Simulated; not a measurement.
**AlS (quartet): correlated methods under varied settings at distance Al1–S2 = 2.241 Å**

What do other methods and options give for AlS (quartet) at this geometry, and how long do they take?

The runs use an electronic-structure code, Gaussian basis; the settings change from run to run.

23 further runs of the same task are left out: 16 that didn't finish, 7 set aside as unsound or not needed. Runs told in other sessions of the task aren't counted.

**1. The geometry**

The geometry derives from a PBE0/def2-TZVP stationary point (not a proven minimum). One bond is set to the value named and the two fragments are kept rigid.

2 atoms, charge 0, spin multiplicity 4.

Atoms are counted from 1 here; the program's logs count them from 0.

Bond lengths: Al1–S2 2.241 Å.

**2. HF (ROHF)/6-31G**

in.yaml reads:

```yaml
crystal:
  periodic: [false, false, false]
  atoms:
    - {symbol: Al, position_ang: [0.000000, 0.000000, 0.000000]}
    - {symbol: S, position_ang: [0.000000, 0.000000, 2.240800]}
basis:
  gaussian: {orbitals: 6-31G, point_charges: [{charge: 1.00, position_ang: [3.384, 0.390, -0.079]}]}
magnetization: {spin_polarized: false, initial_magnetization: 3}
hamiltonian: {xc: hf}
output: {orbitals: {seedname: orbitals}}
```

Command:

```
dft run in.yaml --threads 1 --pin off --events-out ev --progress --plain --max-ram 2393MiB
```

The log of the run:

```text
Functional definition: HF
  name "HF"
  cite "Fock, Z. Phys. 61, 126 (1930) doi:10.1007/BF01340294"
  parent pbe
  exchange = exact_x
  correlation = 0
278 factors; integrals over basis functions are off by at most 1.1e-4 eV
mean field evaluation 1: about -17396.6342 eV, gradient 5.8e0 eV
mean field evaluation 2: about -17396.6384 eV, gradient 5.8e0 eV
mean field evaluation 4: about -17397.1985 eV, gradient 9.2e-1 eV
mean field evaluation 8: about -17397.2588 eV, gradient 3.3e-2 eV
mean field evaluation 16: about -17397.2589 eV, gradient 3.2e-3 eV
mean field evaluation 32: about -17397.3194 eV, gradient 3.0e-3 eV
mean field evaluation 64: about -17397.2647 eV, gradient 5.7e-2 eV
mean field evaluation 96: about -17397.2732 eV, gradient 5.8e-1 eV
mean field evaluation 128: about -17397.2831 eV, gradient 4.6e-1 eV
mean field evaluation 160: about -17396.3154 eV, gradient 1.2e-2 eV
mean field evaluation 192: about -17397.2699 eV, gradient 1.8e-1 eV
mean field -17397.31938188 eV, -639.3396949574 hartree, gradient 4.0e-6 eV, S^2 3.750000; 4 other end points of the search recorded, 0 dependent functions left out
reference -17397.31938188 eV, -639.3396949574 hartree; 16, 13 occupied and 10, 13 virtual orbitals, 278 factors
Total energy: -17397.31938188 eV, -639.3396949574 hartree
```

Run time: 0.36 s. Hardware: 1 thread of INTEL XEON PLATINUM 8581C at 2.30GHz, shared host.

**3. CASSCF(3,5)/cc-pVDZ**

in.yaml reads:

```yaml
crystal:
  periodic: [false, false, false]
  atoms:
    - {symbol: Al, position_ang: [0.000000, 0.000000, 0.000000]}
    - {symbol: S, position_ang: [0.000000, 0.000000, 2.240800]}
basis:
  gaussian: {orbitals: cc-pVDZ}
magnetization: {spin_polarized: false, initial_magnetization: 3}
correlation: {active_space: {window: {electrons: 3, orbitals: 5}}}
accuracy: high
output: {forces: true}
```

The command is unchanged.

The log of the run (excerpt; [...] marks lines left out):

```text
Functional definition: HF
  name "HF"
  cite "Fock, Z. Phys. 61, 126 (1930) doi:10.1007/BF01340294"
  parent pbe
[...]
691 factors; integrals over basis functions are off by at most 3.5e-9 eV
[...]
mean field -17398.59860765 eV, -639.3867056375 hartree, gradient 1.5e-8 eV, S^2 3.750000; 13 other end points of the search recorded, 0 dependent functions left out
reference -17398.59860765 eV, -639.3867056375 hartree; 16, 13 occupied and 20, 23 virtual orbitals, 691 factors
state -17398.66325258 eV, -639.3890812947 hartree
[...]
Total energy: -17398.66325258 eV, -639.3890812947 hartree
Atom 0 at     0.000000     0.000000     0.000000 Å, force     0.000000     0.000000    -0.153956 eV/Å
Atom 1 at     0.000000     0.000000     2.240800 Å, force    -0.000000    -0.000000     0.153956 eV/Å
Dipole moment:     0.000000     0.000000    -0.374921 e Å
```

Run time: 3.2 s. Hardware: 1 thread of INTEL XEON PLATINUM 8581C at 2.30GHz, shared host.

From the report: 10 determinants; active occupations 1.00, 1.00, 1.00, 0.00, 0.00.

**4. CCSDT on ROHF/6-31G**

in.yaml reads:

```yaml
crystal:
  periodic: [false, false, false]
  atoms:
    - {symbol: Al, position_ang: [0.000000, 0.000000, 0.000000]}
    - {symbol: S, position_ang: [0.000000, 0.000000, 2.240800]}
basis:
  gaussian: {orbitals: 6-31G}
magnetization: {spin_polarized: false, initial_magnetization: 3}
correlation: {method: ccsdt, electrons: outside_noble_gas}
```

Same command.

The log of the run (excerpt; [...] marks lines left out):

```text
Functional definition: HF
  name "HF"
  cite "Fock, Z. Phys. 61, 126 (1930) doi:10.1007/BF01340294"
  parent pbe
[...]
497 factors; integrals over basis functions are off by at most 6.9e-8 eV
[...]
mean field -17396.92385015 eV, -639.3251594345 hartree, gradient 2.5e-6 eV, S^2 3.750000; 14 other end points of the search recorded, 0 dependent functions left out
[...]
determinant -17396.92385015 eV, -639.3251594345 hartree, with singles and doubles -17398.51243888 eV, -639.3835389937 hartree
determinant -17396.69564261 eV, -639.3167729620 hartree, with singles and doubles -17398.25248803 eV, -639.3739859760 hartree
determinant -17394.89711001 eV, -639.2506781080 hartree, with singles and doubles -17396.45280259 eV, -639.3078487559 hartree
determinant -17394.59922733 eV, -639.2397311217 hartree, with singles and doubles -17396.10839417 eV, -639.2951919799 hartree
determinant -17393.88833652 eV, -639.2136063660 hartree, with singles and doubles -17395.79695473 eV, -639.2837467917 hartree
determinant -17396.92385015 eV, -639.3251594345 hartree, with singles and doubles -17398.53688018 eV, -639.3844371949 hartree
determinant -17396.69564261 eV, -639.3167729620 hartree, with singles and doubles -17398.25829694 eV, -639.3741994495 hartree
10 core orbitals not correlated: weight in the atoms' cores, before any rotation towards them, 1.000 or more for the frozen orbitals, at most 0.000 for the correlated occupied ones
reference -17396.92385015 eV, -639.3251594345 hartree; 6, 3 occupied and 10, 13 virtual orbitals, 497 factors
second order -1.19780795 eV of doubles, -0.01946410 eV of singles
cycle   1  -1.41694558 eV  change   -2.0e-1 eV  update   6.9e-2
[...]
cycle  26  -1.80243570 eV  change   -3.7e-7 eV  update   6.6e-7
WARN: these amplitudes may be one of several solutions (largest doubles amplitude 0.88, level shift 0.00 eV)
Total energy: -17398.72628585 eV, -639.3913977248 hartree
```

Run time: 2.5 s. Hardware: 1 thread of INTEL XEON PLATINUM 8581C at 2.30GHz, shared host.

From the report: correlation -1.8024 eV; T1 0.034; largest double amplitude 0.88. The report flags that the cluster equations may have other roots.

**5. MRCISD+Q(relaxed)(9,8)/6-31G**

in.yaml, as its differences from that of step 4:

```diff
@@ -8,2 +8,2 @@
 magnetization: {spin_polarized: false, initial_magnetization: 3}
-correlation: {method: ccsdt, electrons: outside_noble_gas}
+correlation: {method: fic_mrcisd_q_relaxed, electrons: outside_noble_gas, active_space: {window: {electrons: 9, orbitals: 8}, states: [{multiplicity: 4, weights: [1, 0.5, 1]}], root: 1}}
```

Same command.

The log of the run (excerpt; [...] marks lines left out):

```text
Functional definition: HF
  name "HF"
  cite "Fock, Z. Phys. 61, 126 (1930) doi:10.1007/BF01340294"
  parent pbe
[...]
497 factors; integrals over basis functions are off by at most 6.9e-8 eV
[...]
mean field -17396.92385015 eV, -639.3251594345 hartree, gradient 2.5e-6 eV, S^2 3.750000; 12 other end points of the search recorded, 0 dependent functions left out
reference -17396.92385015 eV, -639.3251594345 hartree; 16, 13 occupied and 10, 13 virtual orbitals, 497 factors
state -17397.72968467 eV, -639.3547733067 hartree
state -17397.36996552 eV, -639.3415538719 hartree
state -17397.36996552 eV, -639.3415538719 hartree
contracted CI cycle   1: correlation -0.00000000 eV, -0.0000000000 hartree, residual 6.34e0 eV
contracted CI cycle   2: correlation -0.92881721 eV, -0.0341334031 hartree, residual 1.34e0 eV
[...]
contracted CI cycle   5: correlation -0.97702180 eV, -0.0359048890 hartree, residual 7.84e-2 eV
contracted CI cycle   6: correlation -0.97720263 eV, -0.0359115344 hartree, residual 2.61e-2 eV
contracted CI cycle   7: correlation -0.97722206 eV, -0.0359122482 hartree, residual 9.43e-3 eV
contracted CI cycle   8: correlation -0.97722533 eV, -0.0359123684 hartree, residual 3.83e-3 eV
contracted CI cycle   9: correlation -0.97722575 eV, -0.0359123840 hartree, residual 1.96e-3 eV
contracted CI cycle  10: correlation -0.97722584 eV, -0.0359123873 hartree, residual 7.10e-4 eV
state -17397.36996552 eV, -639.3415538719 hartree; corrected -17398.37484585 eV, -639.3784825430 hartree
state -17397.36996552 eV, -639.3415538719 hartree; corrected -17398.37484585 eV, -639.3784825430 hartree
an earlier search ended where averaged states of different weights were degenerate, so these states were given the mean of their weights and the orbitals were optimised with it
Total energy: -17398.37484585 eV, -639.3784825430 hartree
```

It took 5.5 s on 1 thread of INTEL XEON PLATINUM 8581C at 2.30GHz, shared host.

From the report: 384 determinants; active occupations (of the averaged states) 2.00, 1.96, 1.49, 1.49, 1.00, 0.51, 0.51, 0.03.

**6. MRCISD+Q(relaxed)(5,5)/def2-SVP**

in.yaml reads:

```yaml
crystal:
  periodic: [false, false, false]
  atoms:
    - {symbol: Al, position_ang: [0.000000, 0.000000, 0.000000]}
    - {symbol: S, position_ang: [0.000000, 0.000000, 2.240800]}
basis:
  gaussian: {orbitals: def2-SVP}
magnetization: {spin_polarized: false, initial_magnetization: 3}
correlation: {method: fic_mrcisd_q_relaxed, electrons: outside_noble_gas, active_space: {window: {electrons: 5, orbitals: 5}, states: [{multiplicity: 4, weights: [1, 0.5]}]}}
```

The command is unchanged.

The log of the run (excerpt; [...] marks lines left out):

```text
Functional definition: HF
  name "HF"
  cite "Fock, Z. Phys. 61, 126 (1930) doi:10.1007/BF01340294"
  parent pbe
[...]
532 factors; integrals over basis functions are off by at most 1.8e-7 eV
[...]
mean field -17392.87466207 eV, -639.1763545172 hartree, gradient 1.9e-6 eV, S^2 3.750000; 11 other end points of the search recorded, 0 dependent functions left out
reference -17392.87466207 eV, -639.1763545172 hartree; 16, 13 occupied and 20, 23 virtual orbitals, 532 factors
state -17392.99358318 eV, -639.1807247872 hartree
state -17392.72510387 eV, -639.1708583546 hartree
contracted CI cycle   1: correlation 0.00000000 eV, 0.0000000000 hartree, residual 1.49e1 eV
contracted CI cycle   2: correlation -3.78763472 eV, -0.1391930088 hartree, residual 2.11e0 eV
contracted CI cycle   3: correlation -3.89613102 eV, -0.1431801741 hartree, residual 6.81e-1 eV
[...]
contracted CI cycle   2: correlation -3.75948679 eV, -0.1381585912 hartree, residual 2.11e0 eV
contracted CI cycle   3: correlation -3.86538595 eV, -0.1420503138 hartree, residual 6.66e-1 eV
contracted CI cycle   4: correlation -3.87674568 eV, -0.1424677761 hartree, residual 2.40e-1 eV
contracted CI cycle   5: correlation -3.87873480 eV, -0.1425408746 hartree, residual 1.14e-1 eV
contracted CI cycle   6: correlation -3.87915074 eV, -0.1425561602 hartree, residual 5.31e-2 eV
contracted CI cycle   7: correlation -3.87922597 eV, -0.1425589250 hartree, residual 1.60e-2 eV
contracted CI cycle   8: correlation -3.87923185 eV, -0.1425591412 hartree, residual 4.54e-3 eV
contracted CI cycle   9: correlation -3.87923230 eV, -0.1425591577 hartree, residual 1.26e-3 eV
contracted CI cycle  10: correlation -3.87923234 eV, -0.1425591589 hartree, residual 3.44e-4 eV
state -17392.72510387 eV, -639.1708583546 hartree; corrected -17396.92678918 eV, -639.3252674418 hartree
Total energy: -17397.13125673 eV, -639.3327814857 hartree
```

It took 1.8 s on 1 thread of INTEL XEON PLATINUM 8581C at 2.30GHz, shared host.

From the report: 9 determinants; active occupations (of the averaged states) 1.50, 1.50, 1.00, 0.50, 0.50.

(Part 1 of 2 ends here.)

Hardware used for the timed runs behind this: one thread of Intel Xeon Platinum 8581C. The machines were shared, and the program was a development build.
